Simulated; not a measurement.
According to r²SCAN+D4 in a plane-wave PAW code, Bi in the A7 (α-As type) structure (R-3m) relaxes to a = 4.523 Å, c = 12.148 Å.

Electronic character: no gap, with almost no states at the Fermi level (zero-gap or semimetallic).

The bulk modulus is 28.3 GPa.

Measured, for comparison: V (Å³/atom) 35.13 [static lattice; 0 K; as given in K. Lejaeghere, V. Van Speybroeck, G. Van Oost et al., Critical reviews in solid state and materials sciences (2013), arXiv:1204.2733] against 35.87; B₀ (GPa) 32.1 [static lattice; 0 K; as given in K. Lejaeghere, V. Van Speybroeck, G. Van Oost et al., Critical reviews in solid state and materials sciences (2013), arXiv:1204.2733] against 28.3. The calculation is for a static lattice.

The r²SCAN+D4 relaxation kept the symmetry of its start. The pairwise dispersion correction was not fitted to metals. Axis ratios of metals converge slowly with the k-mesh, so a and c are less sure than the volume. Scalar-relativistic: spin–orbit coupling is off unless named, which matters more the heavier the elements.

Potentials: the later of the program's two PAW sets.
